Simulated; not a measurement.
# AlBSi (triplet): B2PLYP, RPA-PBE over vertical spin and charge gaps and displaced geometries, cc-pVDZ

Aim: run AlBSi (triplet) with these functionals over vertical spin and charge gaps and displaced geometries, and hold them against the top wave-function level at the same points.

The runs use an electronic-structure code, Gaussian basis; cc-pVDZ, all electrons in the functionals, frozen cores in the correlation of double hybrids and RPA.

To be run: B2PLYP, RPA-PBE, at charge 0, triplet; charge 0, singlet; charge 0, quintet; charge 1, doublet; charge 1, quartet; displaced geometry v1; displaced geometry v2.

21 further runs of the same task are left out: 10 that didn't finish, 11 set aside as unsound or not needed.

## 1. The geometry

The geometry is a PBE0/def2-TZVP stationary point (not a proven minimum).

3 atoms, charge 0, spin multiplicity 3.

Atoms are counted from 1 here; the program's logs count them from 0.

Bond lengths: B1–Al2 2.038 Å, Al2–Si3 2.367 Å. Angles: B1–Al2–Si3 180.0°.

No dispersion term is added.

The geometry shown and the zero of energy belong to the point charge 0, triplet. The yardstick, UCCSD(T), and other wave-function levels (R restricted, U unrestricted, valence and pair active spaces) come from earlier runs.

## 2. B2PLYP, charge 0, triplet

Input file in.yaml:

```yaml
crystal:
  periodic: [false, false, false]
  atoms:
    - {symbol: B, position_ang: [0.000000, 0.000000, -2.147800]}
    - {symbol: Al, position_ang: [0.000000, 0.000000, -0.109600]}
    - {symbol: Si, position_ang: [0.000000, 0.000000, 2.257400]}
basis:
  gaussian: {orbitals: cc-pVDZ}
magnetization: {spin_polarized: true, initial_magnetization: 2}
hamiltonian: {xc: {name: B2PLYP}}
correlation: {electrons: outside_noble_gas}
```

Started as:

```sh
> dft run in.yaml --threads 1 --pin off --events-out ev --progress --plain --max-ram 2393MiB
```

Log (excerpt; [...] marks lines left out):

```text
Functional definition: B2PLYP
  name "B2PLYP"
  cite "Grimme, J. Chem. Phys. 124, 034108 (2006) doi:10.1063/1.2148954"
  cite "Becke, Phys. Rev. A 38, 3098 (1988) doi:10.1103/PhysRevA.38.3098"
  cite "Lee, Yang & Parr, Phys. Rev. B 37, 785 (1988) doi:10.1103/PhysRevB.37.785"
[...]
500 factors; integrals over basis functions are off by at most 8.6e-4 eV
[...]
mean field -15134.72214143 eV, -556.1907800144 hartree, gradient 2.7e-6 eV, S^2 2.912134; 18 other end points of the search recorded, 0 dependent functions left out
11 core orbitals not correlated: weight in the atoms' cores, before any rotation towards them, 1.000 or more for the frozen orbitals, at most 0.000 for the correlated occupied ones
reference -15134.72226628 eV, -556.1907846027 hartree; 6, 4 occupied and 33, 35 virtual orbitals, 500 factors
second order -5.66263743 eV of doubles, -0.00000000 eV of singles
Total energy: -15136.25117839 eV, -556.2469710863 hartree
```

Wall time 12 s (1 thread of AMD EPYC 9R45, shared host).

From the report: ⟨S²⟩ of the determinant 2.912 (pure triplet: 2.00). The determinant is far from a pure spin state, so its energy mixes those of several spin states (harmless only where they are near-degenerate, as at dissociation).

## 3. B2PLYP, charge 0, singlet

in.yaml, as its differences from that of step 2:

```diff
@@ -8,3 +8,3 @@
   gaussian: {orbitals: cc-pVDZ}
-magnetization: {spin_polarized: true, initial_magnetization: 2}
+magnetization: {spin_polarized: true, initial_magnetization: 0}
 hamiltonian: {xc: {name: B2PLYP}}
```

Launched as before.

Log (excerpt; [...] marks lines left out):

```text
Functional definition: B2PLYP
  name "B2PLYP"
  cite "Grimme, J. Chem. Phys. 124, 034108 (2006) doi:10.1063/1.2148954"
  cite "Becke, Phys. Rev. A 38, 3098 (1988) doi:10.1103/PhysRevA.38.3098"
  cite "Lee, Yang & Parr, Phys. Rev. B 37, 785 (1988) doi:10.1103/PhysRevB.37.785"
[...]
500 factors; integrals over basis functions are off by at most 8.6e-4 eV
[...]
mean field -15134.83306065 eV, -556.1948562206 hartree, gradient 2.0e-6 eV, S^2 1.919263; 16 other end points of the search recorded, 0 dependent functions left out
11 core orbitals not correlated: weight in the atoms' cores, before any rotation towards them, 1.000 or more for the frozen orbitals, at most 0.000 for the correlated occupied ones
reference -15134.83318551 eV, -556.1948608091 hartree; 5, 5 occupied and 34, 34 virtual orbitals, 500 factors
second order -5.40902644 eV of doubles, -0.00000000 eV of singles
Total energy: -15136.29362265 eV, -556.2485308840 hartree
```

It took 13 s on 1 thread of AMD EPYC 9R45, shared host.

From the report: ⟨S²⟩ of the determinant 1.919 (pure singlet: 0.00). The determinant is far from a pure spin state, so its energy mixes those of several spin states (harmless only where they are near-degenerate, as at dissociation).

From charge 0, triplet: -0.042 eV.

## 4. B2PLYP, charge 0, quintet

in.yaml, as its differences from that of step 3:

```diff
@@ -8,3 +8,3 @@
   gaussian: {orbitals: cc-pVDZ}
-magnetization: {spin_polarized: true, initial_magnetization: 0}
+magnetization: {spin_polarized: true, initial_magnetization: 4}
 hamiltonian: {xc: {name: B2PLYP}}
```

Same command.

Log (excerpt; [...] marks lines left out):

```text
Functional definition: B2PLYP
  name "B2PLYP"
  cite "Grimme, J. Chem. Phys. 124, 034108 (2006) doi:10.1063/1.2148954"
  cite "Becke, Phys. Rev. A 38, 3098 (1988) doi:10.1103/PhysRevA.38.3098"
  cite "Lee, Yang & Parr, Phys. Rev. B 37, 785 (1988) doi:10.1103/PhysRevB.37.785"
[...]
500 factors; integrals over basis functions are off by at most 8.6e-4 eV
[...]
mean field -15134.75964169 eV, -556.1921581236 hartree, gradient 2.7e-6 eV, S^2 6.008342; 6 other end points of the search recorded, 0 dependent functions left out
11 core orbitals not correlated: weight in the atoms' cores, before any rotation towards them, 1.000 or more for the frozen orbitals, at most 0.000 for the correlated occupied ones
reference -15134.75976651 eV, -556.1921627107 hartree; 7, 3 occupied and 32, 36 virtual orbitals, 500 factors
second order -5.46805874 eV of doubles, -0.00000000 eV of singles
Total energy: -15136.23614237 eV, -556.2464185228 hartree
```

Wall time 2.2 s (1 thread of AMD EPYC 9R45, shared host).

From the report: ⟨S²⟩ of the determinant 6.008 (pure quintet: 6.00).

From charge 0, triplet: +0.015 eV.

## 5. B2PLYP, charge 1, doublet

in.yaml, as its differences from that of step 4:

```diff
@@ -8,3 +8,4 @@
   gaussian: {orbitals: cc-pVDZ}
-magnetization: {spin_polarized: true, initial_magnetization: 4}
+total_charge: 1
+magnetization: {spin_polarized: true, initial_magnetization: 1}
 hamiltonian: {xc: {name: B2PLYP}}
```

The command is unchanged.

Log (excerpt; [...] marks lines left out):

```text
Functional definition: B2PLYP
  name "B2PLYP"
  cite "Grimme, J. Chem. Phys. 124, 034108 (2006) doi:10.1063/1.2148954"
  cite "Becke, Phys. Rev. A 38, 3098 (1988) doi:10.1103/PhysRevA.38.3098"
  cite "Lee, Yang & Parr, Phys. Rev. B 37, 785 (1988) doi:10.1103/PhysRevB.37.785"
[...]
500 factors; integrals over basis functions are off by at most 8.6e-4 eV
[...]
mean field -15127.67365822 eV, -555.9317530340 hartree, gradient 1.4e-6 eV, S^2 1.764035; 24 other end points of the search recorded, 0 dependent functions left out
11 core orbitals not correlated: weight in the atoms' cores, before any rotation towards them, 1.000 or more for the frozen orbitals, at most 0.000 for the correlated occupied ones
reference -15127.67379455 eV, -555.9317580442 hartree; 5, 4 occupied and 34, 35 virtual orbitals, 500 factors
second order -4.60641454 eV of doubles, -0.00000000 eV of singles
Total energy: -15128.91752648 eV, -555.9774643494 hartree
```

Wall time 12 s (1 thread of AMD EPYC 9R45, shared host).

From the report: ⟨S²⟩ of the determinant 1.764 (pure doublet: 0.75). The determinant is far from a pure spin state, so its energy mixes those of several spin states (harmless only where they are near-degenerate, as at dissociation).

From charge 0, triplet: +7.334 eV.

## 6. B2PLYP, charge 1, quartet

in.yaml, as its differences from that of step 5:

```diff
@@ -9,3 +9,3 @@
 total_charge: 1
-magnetization: {spin_polarized: true, initial_magnetization: 1}
+magnetization: {spin_polarized: true, initial_magnetization: 3}
 hamiltonian: {xc: {name: B2PLYP}}
```

Launched as before.

Log (excerpt; [...] marks lines left out):

```text
Functional definition: B2PLYP
  name "B2PLYP"
  cite "Grimme, J. Chem. Phys. 124, 034108 (2006) doi:10.1063/1.2148954"
  cite "Becke, Phys. Rev. A 38, 3098 (1988) doi:10.1103/PhysRevA.38.3098"
  cite "Lee, Yang & Parr, Phys. Rev. B 37, 785 (1988) doi:10.1103/PhysRevB.37.785"
[...]
500 factors; integrals over basis functions are off by at most 8.6e-4 eV
[...]
mean field -15127.71487098 eV, -555.9332675752 hartree, gradient 1.7e-6 eV, S^2 3.758275; 6 other end points of the search recorded, 0 dependent functions left out
11 core orbitals not correlated: weight in the atoms' cores, before any rotation towards them, 1.000 or more for the frozen orbitals, at most 0.000 for the correlated occupied ones
reference -15127.71500842 eV, -555.9332726259 hartree; 6, 3 occupied and 33, 36 virtual orbitals, 500 factors
second order -4.73536004 eV of doubles, -0.00000000 eV of singles
Total energy: -15128.99355563 eV, -555.9802583693 hartree
```

Run time: 3 s. Hardware: 1 thread of AMD EPYC 9R45, shared host.

From the report: ⟨S²⟩ of the determinant 3.758 (pure quartet: 3.75).

From charge 0, triplet: +7.258 eV.

## 7. B2PLYP, displaced geometry v1

Input file in.yaml:

```yaml
crystal:
  periodic: [false, false, false]
  atoms:
    - {symbol: B, position_ang: [-0.015433, -0.009008, -2.126160]}
    - {symbol: Al, position_ang: [-0.016266, -0.025151, -0.099113]}
    - {symbol: Si, position_ang: [0.031698, 0.034159, 2.225273]}
basis:
  gaussian: {orbitals: cc-pVDZ}
magnetization: {spin_polarized: true, initial_magnetization: 2}
hamiltonian: {xc: {name: B2PLYP}}
correlation: {electrons: outside_noble_gas}
```

Launched as before.

Log (excerpt; [...] marks lines left out):

```text
Functional definition: B2PLYP
  name "B2PLYP"
  cite "Grimme, J. Chem. Phys. 124, 034108 (2006) doi:10.1063/1.2148954"
  cite "Becke, Phys. Rev. A 38, 3098 (1988) doi:10.1103/PhysRevA.38.3098"
  cite "Lee, Yang & Parr, Phys. Rev. B 37, 785 (1988) doi:10.1103/PhysRevB.37.785"
[...]
500 factors; integrals over basis functions are off by at most 8.7e-4 eV
[...]
mean field -15134.70883844 eV, -556.1902911385 hartree, gradient 5.8e-10 eV, S^2 2.902418; 20 other end points of the search recorded, 0 dependent functions left out
11 core orbitals not correlated: weight in the atoms' cores, before any rotation towards them, 1.000 or more for the frozen orbitals, at most 0.000 for the correlated occupied ones
reference -15134.70896284 eV, -556.1902957101 hartree; 6, 4 occupied and 33, 35 virtual orbitals, 500 factors
second order -5.63474432 eV of doubles, -0.00000000 eV of singles
Total energy: -15136.23034380 eV, -556.2462054293 hartree
```

Run time: 1.7 min. Hardware: 1 thread of AMD EPYC 9R45, shared host.

From the report: ⟨S²⟩ of the determinant 2.902 (pure triplet: 2.00). The determinant is far from a pure spin state, so its energy mixes those of several spin states (harmless only where they are near-degenerate, as at dissociation).

From charge 0, triplet: +0.021 eV.

## 8. B2PLYP, displaced geometry v2

Input file in.yaml:

```yaml
crystal:
  periodic: [false, false, false]
  atoms:
    - {symbol: B, position_ang: [0.084376, 0.005225, -2.152802]}
    - {symbol: Al, position_ang: [-0.080498, 0.013599, -0.103009]}
    - {symbol: Si, position_ang: [-0.003878, -0.018825, 2.255811]}
basis:
  gaussian: {orbitals: cc-pVDZ}
magnetization: {spin_polarized: true, initial_magnetization: 2}
hamiltonian: {xc: {name: B2PLYP}}
correlation: {electrons: outside_noble_gas}
```

The command is unchanged.

Log (excerpt; [...] marks lines left out):

```text
Functional definition: B2PLYP
  name "B2PLYP"
  cite "Grimme, J. Chem. Phys. 124, 034108 (2006) doi:10.1063/1.2148954"
  cite "Becke, Phys. Rev. A 38, 3098 (1988) doi:10.1103/PhysRevA.38.3098"
  cite "Lee, Yang & Parr, Phys. Rev. B 37, 785 (1988) doi:10.1103/PhysRevB.37.785"
[...]
500 factors; integrals over basis functions are off by at most 8.3e-4 eV
[...]
mean field -15134.72450260 eV, -556.1908667857 hartree, gradient 4.2e-10 eV, S^2 2.911237; 20 other end points of the search recorded, 0 dependent functions left out
11 core orbitals not correlated: weight in the atoms' cores, before any rotation towards them, 1.000 or more for the frozen orbitals, at most 0.000 for the correlated occupied ones
reference -15134.72462764 eV, -556.1908713811 hartree; 6, 4 occupied and 33, 35 virtual orbitals, 500 factors
second order -5.65360982 eV of doubles, -0.00000000 eV of singles
Total energy: -15136.25110230 eV, -556.2469682899 hartree
```

Wall time 72 s (1 thread of AMD EPYC 9R45, shared host).

From the report: ⟨S²⟩ of the determinant 2.911 (pure triplet: 2.00). The determinant is far from a pure spin state, so its energy mixes those of several spin states (harmless only where they are near-degenerate, as at dissociation).

From charge 0, triplet: 0.000 eV.

(Part 1 of 2 ends here.)
